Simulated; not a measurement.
# B2H2 (triplet): correlated methods under varied settings

What do other methods and options give for B2H2 (triplet) at this geometry, and how long do they take?

Computed with an electronic-structure code, Gaussian basis. Level: the settings change from run to run.

11 further runs of the same task are left out: 3 that didn't finish, 8 set aside as unsound or not needed.

## Step 1: What is computed

The geometry is a PBE0/def2-TZVP stationary point (not a proven minimum) of the parent state, kept for this charge and spin.

4 atoms, charge 0, spin multiplicity 3.

Atoms are counted from 1 here; the program's logs count them from 0.

Bond lengths: B1–B2 1.525 Å, B1–H3 1.176 Å, B2–H4 1.176 Å. Angles: B2–B1–H3 180.0°, B1–B2–H4 180.0°.

Geometry (Å):

```
B     0.0000    0.0000    0.7625
B     0.0000    0.0000   -0.7625
H     0.0000    0.0000    1.9383
H     0.0000    0.0000   -1.9383
```

## Step 2: MRCISD+Q(relaxed)(8,7)/6-31G

The input, in.yaml:

```yaml
crystal:
  periodic: [false, false, false]
  atoms:
    - {symbol: B, position_ang: [0.000000, 0.000000, 0.762520]}
    - {symbol: B, position_ang: [0.000000, 0.000000, -0.762520]}
    - {symbol: H, position_ang: [0.000000, 0.000000, 1.938254]}
    - {symbol: H, position_ang: [0.000000, 0.000000, -1.938254]}
basis:
  gaussian: {orbitals: 6-31G}
magnetization: {spin_polarized: false, initial_magnetization: 2}
correlation: {method: fic_mrcisd_q_relaxed, electrons: outside_noble_gas, active_space: {window: {electrons: 8, orbitals: 7}, states: [{multiplicity: 3, weights: [1, 1, 0.5]}], root: 0}}
accuracy: high
```

Launch:

```bash
$ dft run in.yaml --threads 1 --pin off --events-out ev --progress --plain --max-ram 2393MiB
```

The log of the run, cut to the lines that bear on the results:

```text
Functional definition: HF
  name "HF"
  cite "Fock, Z. Phys. 61, 126 (1930) doi:10.1007/BF01340294"
  parent pbe
[...]
504 factors; integrals over basis functions are off by at most 2.9e-9 eV
[...]
mean field -1371.46441194 eV, -50.4003875268 hartree, gradient 1.5e-8 eV, S^2 2.000000; 0 other end points of the search recorded, 0 dependent functions left out
reference -1371.46441194 eV, -50.4003875268 hartree; 7, 5 occupied and 15, 17 virtual orbitals, 504 factors
state -1371.92487175 eV, -50.4173091127 hartree
state -1367.68677657 eV, -50.2615619875 hartree
state -1367.68677657 eV, -50.2615619875 hartree
contracted CI cycle   1: correlation 0.00000000 eV, 0.0000000000 hartree, residual 1.09e1 eV
contracted CI cycle   2: correlation -2.18478232 eV, -0.0802892695 hartree, residual 2.55e0 eV
contracted CI cycle   3: correlation -2.32687072 eV, -0.0855109217 hartree, residual 7.64e-1 eV
contracted CI cycle   4: correlation -2.34085201 eV, -0.0860247249 hartree, residual 2.54e-1 eV
contracted CI cycle   5: correlation -2.34227251 eV, -0.0860769269 hartree, residual 6.85e-2 eV
contracted CI cycle   6: correlation -2.34236931 eV, -0.0860804846 hartree, residual 1.89e-2 eV
contracted CI cycle   7: correlation -2.34237703 eV, -0.0860807680 hartree, residual 5.03e-3 eV
contracted CI cycle   8: correlation -2.34237752 eV, -0.0860807862 hartree, residual 2.00e-3 eV
[...]
contracted CI cycle  12: correlation -2.10354629 eV, -0.0773039005 hartree, residual 5.67e-6 eV
contracted CI cycle   1: correlation 0.00000000 eV, 0.0000000000 hartree, residual 1.02e1 eV
contracted CI cycle   2: correlation -2.04177490 eV, -0.0750338436 hartree, residual 1.58e0 eV
contracted CI cycle   3: correlation -2.09905369 eV, -0.0771388003 hartree, residual 4.37e-1 eV
contracted CI cycle   4: correlation -2.10323422 eV, -0.0772924319 hartree, residual 1.12e-1 eV
contracted CI cycle   5: correlation -2.10351040 eV, -0.0773025813 hartree, residual 4.13e-2 eV
contracted CI cycle   6: correlation -2.10354042 eV, -0.0773036844 hartree, residual 1.61e-2 eV
contracted CI cycle   7: correlation -2.10354584 eV, -0.0773038838 hartree, residual 4.13e-3 eV
contracted CI cycle   8: correlation -2.10354626 eV, -0.0773038990 hartree, residual 1.27e-3 eV
contracted CI cycle   9: correlation -2.10354629 eV, -0.0773039004 hartree, residual 3.56e-4 eV
contracted CI cycle  10: correlation -2.10354629 eV, -0.0773039005 hartree, residual 9.29e-5 eV
contracted CI cycle  11: correlation -2.10354629 eV, -0.0773039005 hartree, residual 2.72e-5 eV
contracted CI cycle  12: correlation -2.10354629 eV, -0.0773039005 hartree, residual 9.09e-6 eV
state -1367.68677657 eV, -50.2615619875 hartree; corrected -1369.90303541 eV, -50.3430079978 hartree
state -1367.68677657 eV, -50.2615619875 hartree; corrected -1369.90303541 eV, -50.3430079978 hartree
an earlier search ended where averaged states of different weights were degenerate, so these states were given the mean of their weights and the orbitals were optimised with it
Total energy: -1374.39624560 eV, -50.5081304265 hartree
```

It took 7 s on 1 thread of AMD EPYC, shared host.

From the report: 148 determinants; active occupations (of the averaged states) 2.00, 1.99, 1.99, 0.70, 0.70, 0.31, 0.31.

## Step 3: CASCI(4,7)/6-31G

The input, in.yaml:

```yaml
crystal:
  periodic: [false, false, false]
  atoms:
    - {symbol: B, position_ang: [0.000000, 0.000000, 0.762520]}
    - {symbol: B, position_ang: [0.000000, 0.000000, -0.762520]}
    - {symbol: H, position_ang: [0.000000, 0.000000, 1.938254]}
    - {symbol: H, position_ang: [0.000000, 0.000000, -1.938254]}
basis:
  gaussian: {orbitals: 6-31G, fitting: {mean_field: def2-universal-jkfit}}
magnetization: {spin_polarized: false, initial_magnetization: 2}
hamiltonian: {pseudopotentials: {relativity: scalar}}
correlation: {active_space: {window: {electrons: 4, orbitals: 7}, fixed_orbitals: true}}
```

Same command.

The log of the run:

```text
Functional definition: HF
  name "HF"
  cite "Fock, Z. Phys. 61, 126 (1930) doi:10.1007/BF01340294"
  parent pbe
  exchange = exact_x
  correlation = 0
186 factors; integrals over basis functions are off by at most 3.4e-2 eV
mean field evaluation 1: about -1371.1325 eV, gradient 1.1e1 eV
mean field evaluation 2: about -1371.7625 eV, gradient 3.1e0 eV
mean field evaluation 4: about -1371.8155 eV, gradient 2.6e-1 eV
mean field evaluation 8: about -1371.8159 eV, gradient 1.7e-6 eV
mean field -1371.81591023 eV, -50.4133048507 hartree, gradient 1.7e-6 eV, S^2 2.000000; 0 other end points of the search recorded, 0 dependent functions left out
reference -1371.81591023 eV, -50.4133048507 hartree; 7, 5 occupied and 15, 17 virtual orbitals, 186 factors
state -1372.11720124 eV, -50.4243770912 hartree
Total energy: -1372.11720124 eV, -50.4243770912 hartree
Relativity: scalar
```

Wall time 0.56 s (1 thread of AMD EPYC, shared host).

From the report: 56 determinants; active occupations 1.99, 0.98, 0.98, 0.02, 0.02, 0.00, 0.00.

## Step 4: CASSCF(4,3)/STO-3G

The input, in.yaml:

```yaml
crystal:
  periodic: [false, false, false]
  atoms:
    - {symbol: B, position_ang: [0.000000, 0.000000, 0.762520]}
    - {symbol: B, position_ang: [0.000000, 0.000000, -0.762520]}
    - {symbol: H, position_ang: [0.000000, 0.000000, 1.938254]}
    - {symbol: H, position_ang: [0.000000, 0.000000, -1.938254]}
basis:
  gaussian: {orbitals: STO-3G, fitting: {mean_field: def2-universal-jkfit}}
magnetization: {spin_polarized: false, initial_magnetization: 2}
correlation: {active_space: {window: {electrons: 4, orbitals: 3}}}
scf: {lower_state_search: light}
```

Launched as before.

The log of the run:

```text
Functional definition: HF
  name "HF"
  cite "Fock, Z. Phys. 61, 126 (1930) doi:10.1007/BF01340294"
  parent pbe
  exchange = exact_x
  correlation = 0
186 factors; integrals over basis functions are off by at most 3.1e-3 eV
mean field evaluation 1: about -1352.7794 eV, gradient 1.2e1 eV
mean field evaluation 2: about -1353.4223 eV, gradient 3.2e0 eV
mean field evaluation 4: about -1353.4725 eV, gradient 4.2e-2 eV
mean field evaluation 8: about -1353.1701 eV, gradient 2.2e0 eV
mean field -1353.47252587 eV, -49.7391979091 hartree, gradient 4.5e-6 eV, S^2 2.000000; 2 other end points of the search recorded, 0 dependent functions left out
reference -1353.47252587 eV, -49.7391979091 hartree; 7, 5 occupied and 5, 7 virtual orbitals, 186 factors
state -1353.47252587 eV, -49.7391979091 hartree
Total energy: -1353.47252587 eV, -49.7391979091 hartree
```

It took 0.5 s on 1 thread of AMD EPYC, shared host.

From the report: 9 determinants; active occupations 2.00, 1.00, 1.00. With so small a space the active step adds no correlation: the energy is the mean field's.

## Step 5: CCSD/def2-SVP

Changes to in.yaml since step 4:

```diff
@@ -8,5 +8,6 @@
 basis:
-  gaussian: {orbitals: STO-3G, fitting: {mean_field: def2-universal-jkfit}}
+  gaussian: {orbitals: def2-SVP}
 magnetization: {spin_polarized: false, initial_magnetization: 2}
-correlation: {active_space: {window: {electrons: 4, orbitals: 3}}}
-scf: {lower_state_search: light}
+hamiltonian: {xc: {name: B3LYP}}
+correlation: {method: ccsd, electrons: all}
+output: {forces: true}
```

The command is unchanged.

The log of the run, cut to the lines that bear on the results:

```text
Functional definition: B3LYP
  name "B3LYP"
  cite "Stephens, Devlin, Chabalowski & Frisch, J. Phys. Chem. 98, 11623 (1994) doi:10.1021/j100096a001"
  cite "Becke, Phys. Rev. A 38, 3098 (1988) doi:10.1103/PhysRevA.38.3098"
  cite "Lee, Yang & Parr, Phys. Rev. B 37, 785 (1988) doi:10.1103/PhysRevB.37.785"
  cite "Vosko, Wilk & Nusair, Can. J. Phys. 58, 1200 (1980) doi:10.1139/p80-159"
[...]
394 factors; integrals over basis functions are off by at most 1.3e-3 eV
[...]
mean field -1380.41473940 eV, -50.7293059943 hartree, gradient 2.8e-7 eV, S^2 2.000000; 0 other end points of the search recorded, 0 dependent functions left out
[...]
reference -1370.70415505 eV, -50.3724486015 hartree; 7, 5 occupied and 31, 33 virtual orbitals, 394 factors
second order -3.72932637 eV of doubles, -0.17020965 eV of singles
cycle   1  -4.41272364 eV  change   -5.1e-1 eV  update   4.8e-2
[...]
cycle  10  -4.57847292 eV  change   -7.4e-7 eV  update   8.8e-7
[...]
Total energy: -1375.28262798 eV, -50.5407043780 hartree
Atom 0 at     0.000000     0.000000     0.762520 Å, force    -0.000000    -0.000000    -0.384528 eV/Å
Atom 1 at     0.000000     0.000000    -0.762520 Å, force     0.000000    -0.000000     0.384528 eV/Å
Atom 2 at     0.000000     0.000000     1.938254 Å, force     0.000000     0.000000     0.369731 eV/Å
Atom 3 at     0.000000     0.000000    -1.938254 Å, force     0.000000     0.000000    -0.369731 eV/Å
Dipole moment:    -0.000000    -0.000000    -0.000000 e Å
```

Run time: 7 s. Hardware: 1 thread of AMD EPYC, shared host.

From the report: correlation -4.5785 eV; T1 0.014; largest double amplitude 0.08. The orbitals are Kohn-Sham ones, so correlation energy and T1 don't compare with those on Hartree-Fock orbitals.

## Step 6: HF/6-31G*

The input, in.yaml:

```yaml
crystal:
  periodic: [false, false, false]
  atoms:
    - {symbol: B, position_ang: [0.000000, 0.000000, 0.762520]}
    - {symbol: B, position_ang: [0.000000, 0.000000, -0.762520]}
    - {symbol: H, position_ang: [0.000000, 0.000000, 1.938254]}
    - {symbol: H, position_ang: [0.000000, 0.000000, -1.938254]}
basis:
  gaussian: {orbitals: "6-31G*"}
magnetization: {spin_polarized: true, initial_magnetization: 2}
hamiltonian: {xc: hf}
output: {orbitals: {seedname: orbitals}}
```

The command is unchanged.

The log of the run:

```text
Functional definition: HF
  name "HF"
  cite "Fock, Z. Phys. 61, 126 (1930) doi:10.1007/BF01340294"
  parent pbe
  exchange = exact_x
  correlation = 0
344 factors; integrals over basis functions are off by at most 1.0e-3 eV
mean field evaluation 1: about -1371.1509 eV, gradient 9.1e0 eV
mean field evaluation 2: about -1371.1560 eV, gradient 9.1e0 eV
mean field evaluation 4: about -1371.9955 eV, gradient 4.5e-1 eV
mean field evaluation 8: about -1371.9987 eV, gradient 3.1e-4 eV
mean field -1371.99874726 eV, -50.4200239875 hartree, gradient 7.3e-6 eV, S^2 2.013061; 0 other end points of the search recorded, 0 dependent functions left out
reference -1371.99874726 eV, -50.4200239875 hartree; 7, 5 occupied and 27, 29 virtual orbitals, 344 factors
Total energy: -1371.99874726 eV, -50.4200239875 hartree
```

It took 0.56 s on 1 thread of AMD EPYC, shared host.

From the report: ⟨S²⟩ of the determinant 2.013 (pure triplet: 2.00).

## Step 7: The runs in one table

```tsv
level	correlated	functions	energy (eV)	time
MRCISD+Q(relaxed)(8,7)/6-31G (lowest root of an average)	outside noble gas	22	-1374.3962	7 s
CASCI(4,7)/6-31G (relativity set)		22	-1372.1172	0.56 s
CASSCF(4,3)/STO-3G		12	-1353.4725	0.5 s
CCSD/def2-SVP (on B3LYP orbitals)	all	38	-1375.2826	7 s
HF/6-31G*		34	-1371.9987	0.56 s
```

## Step 8: Results

| quantity | value |
| --- | --- |
| runs | 5 |
| quickest | CASSCF(4,3)/STO-3G, 0.5 s |
| slowest | CCSD/def2-SVP (on B3LYP orbitals), 7 s |

What this shows: Total energies in different bases, with other cores or another treatment of relativity can't be set against each other. CCSD/def2-SVP (on B3LYP orbitals) took 14 times as long as CASSCF(4,3)/STO-3G; the jobs differ in more than the method.
